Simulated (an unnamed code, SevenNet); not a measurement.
For zinc-blende ZnS, the machine-learned potential SevenNet-l3i5 (trained on PBE and PBE+U data) gives:

```
Property               Value
------------------  --------
lattice constant a   5.450 Å
bulk modulus B0     70.0 GPa
```

Task: What does Hartree–Fock in the unnamed code (plane waves, PAW) give for the same quantities?

Result: 
- lattice constant a: 5.588 Å (goes up by 2.5 %)
- bulk modulus: 69.3 GPa (shrinks by 1.0 %)

For comparison: lattice constant a 5.41 Å (measured, room temperature, not corrected to a static lattice; as tabulated in Albrecht et al. (1997), arXiv:cond-mat/9706128); bulk modulus 77.1 GPa (measured, temperature not stated, not corrected to a static lattice, our sources range from 74.5 to 77.1; as tabulated in Toher et al. (2017), arXiv:1611.05714).

Changes are worked out from the printed values.

Unless a cell is named, each level is at its own relaxed cell (SevenNet-l3i5 20.24, Hartree–Fock 21.81 Å³/atom).

Caveats: the Hartree–Fock cell is over a tenth larger in volume than the measured one, though both are zinc blende; Hartree–Fock leaves out electron correlation. The unnamed code's density-functional and Hartree–Fock values are scalar-relativistic unless marked +SOC, with PAW data made under PBE.

The unnamed code is a first-principles code.
